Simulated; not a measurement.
System: GaS (P6₃/mmc, No. 194). Method: r²SCAN (plane waves, PAW).

Run with plane-wave cutoff 560 eV, 12×12×4 k mesh (along the axes of the cell as run), Fermi–Dirac smearing 0.01 eV, scalar-relativistic PAW data made under PBE.

Cell (measured lattice):

GaS is taken in the hexagonal space group P6₃/mmc (No. 194), Pearson symbol hP8. Conventional cell: a = 3.585 Å, b = 3.585 Å, c = 15.500 Å, α = 90.00°, β = 90.00°, γ = 120.00°. Ga on 4f has 3 S at 2.337 Å (trigonal pyramidal). S on 4f has 3 Ga at 2.337 Å (trigonal pyramidal). (Neighbours: up to the widest gap in distance over summed covalent radii, below 1.35, at either atom; cation-cation and far metal-metal contacts left out.)

Task: What does this level give for the band gap and smallest direct gap on the k points sampled?

Result: 
* **band gap**: 1.86 eV (indirect)
* **smallest direct gap on the k points sampled**: 2.15 eV

Measured, for comparison: band gap 2.5 eV (temperature not stated, not corrected to a static lattice, compiled measured gap; kind and temperature not stated; as tabulated in Kothakonda et al. (2022), arXiv:2208.02841).

Note: cell and atoms aren't relaxed at this level (largest force component 0.23 eV/Å, pressure -0.2 GPa).

Spin–orbit coupling is not included.

Computed values are for the static lattice.

Computing time: roughly 60 core-seconds.

The program is an electronic-structure code.
